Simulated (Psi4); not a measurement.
# H2S (hydrogen sulfide): HSE06/aug-cc-pVTZ

Aim: the vertical singlet–triplet gap of H2S (hydrogen sulfide) at HSE06/aug-cc-pVTZ, from 2 runs. 

Program for the calculation: Psi4 1.11.

**Measured values to compare with.**

From NIST CCCBDB, for the gas: dipole moment 0.97 D.

How close the calculation comes is told below.

**1. The structure to begin with**

H2S has 3 atoms, charge 0, and is taken as a singlet. SMILES: `S`. The shape is that of a PBE0-D4/def2-TZVP optimisation.

Bond lengths: S1–H2 1.341 Å, S1–H3 1.341 Å. Angles: H2–S1–H3 92.3°.

**2. Energy and gradient at HSE06/aug-cc-pVTZ**

h2s.xyz reads:

```xyz
3
H2S
S      0.495500    -0.280600     0.243900
H      0.097900     0.997700     0.162400
H     -0.593400    -0.717100    -0.406300
```

run.py reads:

```python
import psi4

psi4.set_memory(1600000000)
psi4.set_num_threads(1)
psi4.set_output_file('run.log', False)

with open('h2s.xyz') as f:
    atoms = ''.join(f.readlines()[2:])
mol = psi4.geometry('0 1\n' + atoms + 'symmetry c1')

options = {'basis': 'aug-cc-pVTZ', 'puream': True, 'e_convergence': 1e-09, 'd_convergence': 1e-08, 'scf_type': 'pk', 'dft_radial_points': 99, 'dft_spherical_points': 590}
psi4.set_options(options)

e, wfn = psi4.gradient('hse06', molecule=mol, return_wfn=True)
psi4.oeprop(wfn, 'MAYER_INDICES', 'LOWDIN_CHARGES', 'WIBERG_LOWDIN_INDICES')
print('gradient / Eh bohr^-1')
print(e.np.round(6))
print(f'energy = {wfn.energy():.10f} Eh')
```

Command:

```sh
$ python run.py
```

run.log:

```text
[...]
  Running in c1 symmetry.
[...]
  Nuclear repulsion =   12.899079478906822
[...]
  Multiplicity = 1
[...]
  Nalpha       = 9
  Nbeta        = 9
[...]
    Number of basis functions: 96
[...]
   @RKS iter   1:  -399.23314229946152   -1.41461e-01   3.52348e-03 DIIS/ADIIS
[...]
   @RKS iter   8:  -399.28538151188565   -6.82121e-13   3.72651e-09 DIIS
[...]
    Orbital Energies [Eh]
    ---------------------
    Doubly Occupied:
       1A    -89.048934     2A     -8.000795     3A     -5.936926
       4A     -5.933983     5A     -5.928188     6A     -0.749664
       7A     -0.444012     8A     -0.367682     9A     -0.263121
[...]
  @RKS Final Energy:  -399.28538151188565
   => Energetics <=
    Nuclear Repulsion Energy =             12.8990794789068222
    One-Electron Energy =                -576.6797181279462166
    Two-Electron Energy =                 184.6118227136336998
    DFT Exchange-Correlation Energy =     -20.1165655764799780
    Empirical Dispersion Energy =           0.0000000000000000
    VV10 Nonlocal Energy =                  0.0000000000000000
    Total Energy =                       -399.2853815118855891
[...]
 Multipole Moments:
 ------------------------------------------------------------------------------------
     Multipole            Electronic (a.u.)      Nuclear  (a.u.)        Total (a.u.)
 ------------------------------------------------------------------------------------
 L = 1.  Multiply by 2.5417464519 to convert [e a0] to [Debye]
 Dipole X            :          1.0966565           -1.4581145           -0.3614580
 Dipole Y            :         -0.5603314            0.7450325            0.1847011
 Dipole Z            :         -0.0000000            0.0000000           -0.0000000
 Magnitude           :                                                    0.4059143
[...]
  -Total Gradient:
     Atom            X                  Y                   Z
    ------   -----------------  -----------------  -----------------
       1       -0.001411454046     0.000755815732    -0.000000000001
       2        0.000296707476    -0.001201618182     0.000000000001
       3        0.001107281139     0.000449621000    -0.000000000002
[...]
```

Standard output:

```text
gradient / Eh bohr^-1
[[-0.001411  0.000756 -0.      ]
 [ 0.000297 -0.001202  0.      ]
 [ 0.001107  0.00045  -0.      ]]
energy = -399.2853815119 Eh
```

Run time: 37 s. Hardware: 1 thread of AMD EPYC 7R43 (Zen 3), shared host; peak memory 1.1 GiB.

**3. The triplet**

calc.in reads:

```
memory 1.6 GB

molecule {
  0 3
  S      0.495500    -0.280600     0.243900
  H      0.097900     0.997700     0.162400
  H     -0.593400    -0.717100    -0.406300
  units angstrom
  symmetry c1
  no_reorient
  no_com
}

set {
  reference            uks
  puream               true
  e_convergence        1e-09
  d_convergence        1e-08
  scf_type             pk
  dft_radial_points    99
  dft_spherical_points 590
  maxiter              100
}

e, wfn = gradient('hse06/aug-cc-pVTZ', return_wfn=True)
oeprop(wfn, 'WIBERG_LOWDIN_INDICES', 'QUADRUPOLE', 'LOWDIN_CHARGES')
```

Command:

```sh
$ psi4 calc.in calc.out -n 1
```

calc.out, shortened:

```text
[...]
  Running in c1 symmetry.
[...]
  Nuclear repulsion =   12.899079478906824
[...]
  Multiplicity = 3
[...]
  Nalpha       = 10
  Nbeta        = 8
[...]
    Number of basis functions: 96
[...]
   @UKS iter   1:  -399.05684984890888    3.48319e-02   2.47258e-03 DIIS/ADIIS
[...]
   @UKS iter  18:  -399.08161689597080   -6.82121e-13   2.82788e-09 DIIS
[...]
   @S^2 Observed:                2.006449975E+00
[...]
  @UKS Final Energy:  -399.08161689597080
   => Energetics <=
    Nuclear Repulsion Energy =             12.8990794789068239
    One-Electron Energy =                -575.4716262351814748
    Two-Electron Energy =                 183.6003761594434422
    DFT Exchange-Correlation Energy =     -20.1094462991395915
    Empirical Dispersion Energy =           0.0000000000000000
    VV10 Nonlocal Energy =                  0.0000000000000000
    Total Energy =                       -399.0816168959707966
[...]
  -Total Gradient:
     Atom            X                  Y                   Z
    ------   -----------------  -----------------  -----------------
       1       -0.087128274106     0.052041164421    -0.042594270364
       2        0.034962456952    -0.050256046457     0.013906588856
       3        0.052162412938    -0.001783222484     0.028686002353
[...]
 Multipole Moments:
 ------------------------------------------------------------------------------------
     Multipole            Electronic (a.u.)      Nuclear  (a.u.)        Total (a.u.)
 ------------------------------------------------------------------------------------
 L = 1.  Multiply by 2.5417464519 to convert [e a0] to [Debye]
 Dipole X            :        -14.1056772           14.0453894           -0.0602878
 Dipole Y            :          7.9643874           -7.9538573            0.0105301
 Dipole Z            :         -6.9457990            6.9135630           -0.0322360
 Magnitude           :                                                    0.0691712
 L = 2.  Multiply by 1.3450342976 to convert [e a0^2] to [Debye ang]
 Quadrupole XX       :        -27.8956936           15.3199823          -12.5757114
 Quadrupole XY       :          6.4572054           -6.0757912            0.3814141
[...]
```

Wall time 63 s (1 thread of AMD EPYC 7R43 (Zen 3), shared host); peak memory 1.1 GiB.

**4. What came out**

At HSE06/aug-cc-pVTZ:

| quantity | value |
| --- | --- |
| singlet: total energy | -399.28538 Eh |
| singlet: dipole moment | 1.03 D |
| singlet: HOMO energy | -7.16 eV |
| singlet: LUMO energy | -0.59 eV |
| singlet: HOMO–LUMO gap | 6.57 eV |
| singlet: largest force on an atom | 0.082 eV/Å |
| triplet: total energy | -399.08162 Eh |
| triplet: dipole moment | 0.18 D |
| triplet: HOMO energy (highest over α and β) | -2.00 eV |
| triplet: ⟨S²⟩ | 2.006 |
| triplet: largest force on an atom | 5.660 eV/Å |
| vertical energy of the triplet above the singlet | 5.545 eV |

What this shows: At this shape the triplet lies 5.54 eV (535 kJ/mol) above the singlet. At HSE06/aug-cc-pVTZ: Experiment gives 0.97 D for the dipole moment (NIST CCCBDB), so the computed value is 0.06 D (6 %) too high.
